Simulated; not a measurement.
# CF (quartet): one geometry, many settings at distance C1–F2 = 2.824 Å

Aim: run CF (quartet) at one geometry under a spread of methods and options, and see what each costs and gives.

Method: the settings change from run to run; program: unnamed code, Gaussian basis.

18 further runs of the same task are left out: 14 that didn't finish, 4 set aside as unsound or not needed.

## Step 1: The geometry

The geometry derives from a PBE0/def2-TZVP stationary point (not a proven minimum). One bond is set to the value named and the two fragments are kept rigid.

2 atoms, charge 0, spin multiplicity 4.

Atoms are counted from 1 here; the program's logs count them from 0.

No contacts short enough for the rule that draws bonds.

Coordinates:

```csv
atom,x (Å),y (Å),z (Å)
C1,0.0000,0.0000,0.0000
F2,0.0000,0.0000,2.8240
```

## Step 2: CCSD(T) on UHF/def2-SVP

Input file in.yaml:

```yaml
crystal:
  periodic: [false, false, false]
  atoms:
    - {symbol: C, position_ang: [0.000000, 0.000000, 0.000000]}
    - {symbol: F, position_ang: [0.000000, 0.000000, 2.824000]}
basis:
  gaussian: {orbitals: def2-SVP}
magnetization: {spin_polarized: true, initial_magnetization: 3}
correlation: {method: ccsd_t, electrons: outside_noble_gas, diis_vectors: 2}
scf: {lower_state_search: off}
```

Launch:

```
$ dft run in.yaml --threads 1 --pin off --events-out ev --progress --plain --max-ram 2393MiB
```

Standard output (excerpt; [...] marks lines left out):

```text
Functional definition: HF
  name "HF"
  cite "Fock, Z. Phys. 61, 126 (1930) doi:10.1007/BF01340294"
  parent pbe
[...]
275 factors; integrals over basis functions are off by at most 2.0e-4 eV
[...]
mean field -3726.06043294 eV, -136.9301952962 hartree, gradient 1.7e-6 eV, S^2 3.759361; 0 other end points of the search recorded, 0 dependent functions left out
2 core orbitals not correlated: weight in the atoms' cores, before any rotation towards them, 1.000 or more for the frozen orbitals, at most 0.000 for the correlated occupied ones
reference -3726.06043294 eV, -136.9301952962 hartree; 7, 4 occupied and 19, 22 virtual orbitals, 275 factors
second order -5.15296399 eV of doubles, -0.00000000 eV of singles
cycle   1  -5.73576858 eV  change   -5.8e-1 eV  update   5.0e-2
[...]
cycle  18  -5.97959335 eV  change    8.2e-8 eV  update   1.4e-5
perturbative correction -0.05507147 eV, -0.0020238391 hartree
Total energy: -3732.09509776 eV, -137.1519651377 hartree
Checks for a lower state left out: stability, starts, cluster_reference, orbital_swaps, neighbouring_geometries, increment
```

Run time: 0.33 s. Hardware: 1 thread of Arm Neoverse V2, shared host.

From the report: ⟨S²⟩ of the determinant 3.759 (pure quartet: 3.75); correlation -6.0347 eV; T1 0.006; largest double amplitude 0.12.

## Step 3: NEVPT4(SD)(5,5)/def2-SVP

Input file in.yaml:

```yaml
crystal:
  periodic: [false, false, false]
  atoms:
    - {symbol: C, position_ang: [0.000000, 0.000000, 0.000000]}
    - {symbol: F, position_ang: [0.000000, 0.000000, 2.824000]}
basis:
  gaussian: {orbitals: def2-SVP}
magnetization: {spin_polarized: false, initial_magnetization: 3}
hamiltonian: {pseudopotentials: {relativity: none}}
correlation: {method: fic_nevpt4_sd, electrons: all, active_space: {window: {electrons: 5, orbitals: 5}, states: [{multiplicity: 4, weights: [1, 1, 1, 1]}, {multiplicity: 6, weights: [1]}]}}
```

Same command.

Standard output (excerpt; [...] marks lines left out):

```text
Functional definition: HF
  name "HF"
  cite "Fock, Z. Phys. 61, 126 (1930) doi:10.1007/BF01340294"
  parent pbe
[...]
433 factors; integrals over basis functions are off by at most 9.5e-8 eV
[...]
mean field -3725.85297492 eV, -136.9225713544 hartree, gradient 2.1e-6 eV, S^2 3.750000; 20 other end points of the search recorded, 0 dependent functions left out
reference -3725.85297492 eV, -136.9225713544 hartree; 9, 6 occupied and 19, 22 virtual orbitals, 433 factors
state -3726.27131176 eV, -136.9379449499 hartree
state -3726.24183905 eV, -136.9368618477 hartree
state -3726.24183905 eV, -136.9368618477 hartree
state -3723.67637455 eV, -136.8425827663 hartree
state -3726.27131176 eV, -136.9379449499 hartree; corrected -3732.10484884 eV, -137.1523234834 hartree
state -3726.24183905 eV, -136.9368618477 hartree; corrected -3732.07519448 eV, -137.1512337058 hartree
[...]
state -3725.58645252 eV, -136.9127768370 hartree; corrected -3732.04477925 eV, -137.1501159667 hartree
state -3725.55034637 eV, -136.9114499603 hartree; corrected -3732.00045072 eV, -137.1484869230 hartree
state -3725.53335458 eV, -136.9108255235 hartree; corrected -3732.01146060 eV, -137.1488915289 hartree
state -3712.56523203 eV, -136.4342558099 hartree
state -3712.56523203 eV, -136.4342558099 hartree; corrected -3010.03071865 eV, -110.6165886383 hartree
state -3726.27131176 eV, -136.9379449499 hartree; corrected -3732.10484884 eV, -137.1523234834 hartree
state -3726.24183905 eV, -136.9368618477 hartree; corrected -3732.07519448 eV, -137.1512337058 hartree
state -3726.24183905 eV, -136.9368618477 hartree; corrected -3732.07519448 eV, -137.1512337058 hartree
state -3723.67637455 eV, -136.8425827663 hartree; corrected -3728.65944736 eV, -137.0257073143 hartree
state -3723.57049276 eV, -136.8386916824 hartree; corrected -3728.53009929 eV, -137.0209538605 hartree
Total energy: -3730.68895689 eV, -137.1002904140 hartree
```

It took 2.6 s on 1 thread of Arm Neoverse V2, shared host.

From the report: 11 determinants; active occupations (of the averaged states) 1.57, 1.01, 0.81, 0.81, 0.80.

## Step 4: CASSCF(3,6)/6-31G

Input file in.yaml:

```yaml
crystal:
  periodic: [false, false, false]
  atoms:
    - {symbol: C, position_ang: [0.000000, 0.000000, 0.000000]}
    - {symbol: F, position_ang: [0.000000, 0.000000, 2.824000]}
basis:
  gaussian: {orbitals: 6-31G}
magnetization: {spin_polarized: false, initial_magnetization: 3}
correlation: {active_space: {window: {electrons: 3, orbitals: 6}}}
```

The command is unchanged.

Standard output (excerpt; [...] marks lines left out):

```text
Functional definition: HF
  name "HF"
  cite "Fock, Z. Phys. 61, 126 (1930) doi:10.1007/BF01340294"
  parent pbe
[...]
205 factors; integrals over basis functions are off by at most 1.3e-4 eV
[...]
mean field -3728.99692322 eV, -137.0381093236 hartree, gradient 6.3e-6 eV, S^2 3.750000; 20 other end points of the search recorded, 0 dependent functions left out
reference -3728.99692322 eV, -137.0381093236 hartree; 9, 6 occupied and 9, 12 virtual orbitals, 205 factors
state -3729.09308797 eV, -137.0416433127 hartree
Total energy: -3729.09308797 eV, -137.0416433127 hartree
```

Wall time 1.7 s (1 thread of Arm Neoverse V2, shared host).

From the report: 20 determinants; active occupations 1.00, 1.00, 1.00, 0.00, 0.00, 0.00.

## Step 5: CASSCF(11,8)/6-31G

in.yaml, as its differences from that of step 4:

```diff
@@ -8,2 +8,2 @@
 magnetization: {spin_polarized: false, initial_magnetization: 3}
-correlation: {active_space: {window: {electrons: 3, orbitals: 6}}}
+correlation: {active_space: {window: {electrons: 11, orbitals: 8}}}
```

Launched as before.

Standard output (excerpt; [...] marks lines left out):

```text
Functional definition: HF
  name "HF"
  cite "Fock, Z. Phys. 61, 126 (1930) doi:10.1007/BF01340294"
  parent pbe
[...]
205 factors; integrals over basis functions are off by at most 1.3e-4 eV
[...]
mean field -3728.99692322 eV, -137.0381093236 hartree, gradient 6.3e-6 eV, S^2 3.750000; 20 other end points of the search recorded, 0 dependent functions left out
reference -3728.99692322 eV, -137.0381093236 hartree; 9, 6 occupied and 9, 12 virtual orbitals, 205 factors
state -3729.50661928 eV, -137.0568403083 hartree
Total energy: -3729.50661928 eV, -137.0568403083 hartree
```

It took 8 s on 1 thread of Arm Neoverse V2, shared host.

From the report: 560 determinants; active occupations 2.00, 2.00, 2.00, 1.96, 1.00, 1.00, 1.00, 0.05.

## Step 6: MRCISD+Q(relaxed)(5,8)/def2-SVP

Input file in.yaml:

```yaml
crystal:
  periodic: [false, false, false]
  atoms:
    - {symbol: C, position_ang: [0.000000, 0.000000, 0.000000]}
    - {symbol: F, position_ang: [0.000000, 0.000000, 2.824000]}
basis:
  gaussian: {orbitals: def2-SVP, fitting: {mean_field: def2-universal-jkfit}}
magnetization: {spin_polarized: false, initial_magnetization: 3}
correlation: {method: fic_mrcisd_q_relaxed, electrons: valence, active_space: {window: {electrons: 5, orbitals: 8}}}
scf: {lower_state_search: light}
```

Same command.

Standard output (excerpt; [...] marks lines left out):

```text
Functional definition: HF
  name "HF"
  cite "Fock, Z. Phys. 61, 126 (1930) doi:10.1007/BF01340294"
  parent pbe
[...]
152 factors; integrals over basis functions are off by at most 1.2e-1 eV
[...]
mean field -3725.85051475 eV, -136.9224809447 hartree, gradient 6.8e-7 eV, S^2 3.750000; 20 other end points of the search recorded, 0 dependent functions left out
reference -3725.85051475 eV, -136.9224809447 hartree; 9, 6 occupied and 19, 22 virtual orbitals, 152 factors
state -3727.04888745 eV, -136.9665203295 hartree
contracted CI cycle   1: correlation 0.00000000 eV, 0.0000000000 hartree, residual 2.59e1 eV
contracted CI cycle   2: correlation -4.76977000 eV, -0.1752858144 hartree, residual 2.74e0 eV
contracted CI cycle   3: correlation -4.85700909 eV, -0.1784917920 hartree, residual 6.40e-1 eV
contracted CI cycle   4: correlation -4.86164478 eV, -0.1786621502 hartree, residual 1.53e-1 eV
[...]
contracted CI cycle   7: correlation -5.29061838 eV, -0.1944266392 hartree, residual 1.56e-2 eV
contracted CI cycle   8: correlation -5.29062165 eV, -0.1944267594 hartree, residual 6.44e-3 eV
contracted CI cycle   9: correlation -5.29062267 eV, -0.1944267972 hartree, residual 5.24e-3 eV
contracted CI cycle  10: correlation -5.29062322 eV, -0.1944268172 hartree, residual 3.12e-3 eV
contracted CI cycle  11: correlation -5.29062337 eV, -0.1944268227 hartree, residual 1.44e-3 eV
state -3726.52805740 eV, -136.9473801780 hartree; corrected -3732.14229232 eV, -137.1536995058 hartree
state -3726.52805740 eV, -136.9473801780 hartree; corrected -3732.14229232 eV, -137.1536995058 hartree
the orbitals are reached from a further start. From the first start the search ends at -3727.04805087 eV, -136.9664895855 hartree
WARN: the results are in doubt because another end's mean lies 0.521 eV lower, and its corrected mean 0.021 eV higher
Total energy: -3732.14229232 eV, -137.1536995058 hartree
In doubt: another end's mean lies 0.521 eV lower, and its corrected mean 0.021 eV higher
```

Run time: 11 s. Hardware: 1 thread of Arm Neoverse V2, shared host.

From the report: 260 determinants; active occupations 1.99, 1.00, 1.00, 1.00, 0.01, 0.00, 0.00, 0.00. The program marks this result as in doubt; its last lines say why.

## Step 7: BCCD(T) on ROHF/def2-SVP

Input file in.yaml:

```yaml
crystal:
  periodic: [false, false, false]
  atoms:
    - {symbol: C, position_ang: [0.000000, 0.000000, 0.000000]}
    - {symbol: F, position_ang: [0.000000, 0.000000, 2.824000]}
basis:
  gaussian: {orbitals: def2-SVP}
magnetization: {spin_polarized: false, initial_magnetization: 3}
correlation: {method: bccd_t, electrons: outside_noble_gas}
scf: {lower_state_search: full}
```

The command is unchanged.

Standard output (excerpt; [...] marks lines left out):

```text
Functional definition: HF
  name "HF"
  cite "Fock, Z. Phys. 61, 126 (1930) doi:10.1007/BF01340294"
  parent pbe
[...]
275 factors; integrals over basis functions are off by at most 2.0e-4 eV
[...]
mean field -3725.85295322 eV, -136.9225705569 hartree, gradient 1.7e-6 eV, S^2 3.750000; 27 other end points of the search recorded, 0 dependent functions left out
[...]
determinant -3725.85295322 eV, -136.9225705569 hartree, with singles and doubles -3732.03685558 eV, -137.1498247771 hartree
determinant -3725.79562216 eV, -136.9204636794 hartree, with singles and doubles -3731.97879454 eV, -137.1476910732 hartree
determinant -3725.76967486 eV, -136.9195101337 hartree, with singles and doubles -3731.94736486 eV, -137.1465360537 hartree
determinant -3725.75743674 eV, -136.9190603912 hartree, with singles and doubles -3731.94096633 eV, -137.1463009123 hartree
[...]
determinant -3725.76967486 eV, -136.9195101337 hartree, with singles and doubles -3731.94739141 eV, -137.1465370297 hartree
determinant -3725.75743674 eV, -136.9190603912 hartree, with singles and doubles -3731.94095678 eV, -137.1463005613 hartree
determinant -3725.74814688 eV, -136.9187189949 hartree, with singles and doubles -3731.93213188 eV, -137.1459762520 hartree
2 core orbitals not correlated: weight in the atoms' cores, before any rotation towards them, 1.000 or more for the frozen orbitals, at most 0.000 for the correlated occupied ones
reference -3725.85295322 eV, -136.9225705569 hartree; 7, 4 occupied and 19, 22 virtual orbitals, 275 factors
second order -5.20580062 eV of doubles, -0.14943870 eV of singles
cycle   1  -6.18382041 eV  change    2.2e-4 eV  update   2.7e-3
[...]
cycle   9  -6.18166705 eV  change   -6.8e-6 eV  update   7.9e-6
perturbative correction -0.05895608 eV, -0.0021665960 hartree
Total energy: -3732.09357635 eV, -137.1519092271 hartree
```

Wall time 2.7 s (1 thread of Arm Neoverse V2, shared host).

From the report: correlation -6.2406 eV; largest double amplitude 0.12.

## Step 8: All runs side by side

Where basis and cores are those of an earlier FCI/6-31G run (-3732.4149 eV), and the state is the same kind, the miss against it is given. † marks a result that the program doubts.

```csv
level,correlated,functions,energy (eV),from FCI (meV),time
CCSD(T) on UHF/def2-SVP,outside noble gas,28,-3732.0951,,0.33 s
"NEVPT4(SD)(5,5)/def2-SVP (mean of several states)",all,28,-3730.6890,,2.6 s
"CASSCF(3,6)/6-31G",,18,-3729.0931,3321.8,1.7 s
"CASSCF(11,8)/6-31G",,18,-3729.5066,2908.3,8 s
"MRCISD+Q(relaxed)(5,8)/def2-SVP †",valence,28,-3732.1423,,11 s
BCCD(T) on ROHF/def2-SVP,outside noble gas,28,-3732.0936,,2.7 s
```

## Step 9: Summary of results

```
quantity                                    value
    runs                                        6
quickest          CCSD(T) on UHF/def2-SVP, 0.33 s
 slowest  MRCISD+Q(relaxed)(5,8)/def2-SVP †, 11 s
```

What this shows: Total energies in different bases, with other cores or another treatment of relativity can't be set against each other. MRCISD+Q(relaxed)(5,8)/def2-SVP † took 33 times as long as CCSD(T) on UHF/def2-SVP; the jobs differ in more than the method. Hartree-Fock, CASSCF and CASCI lack dynamic correlation by design.
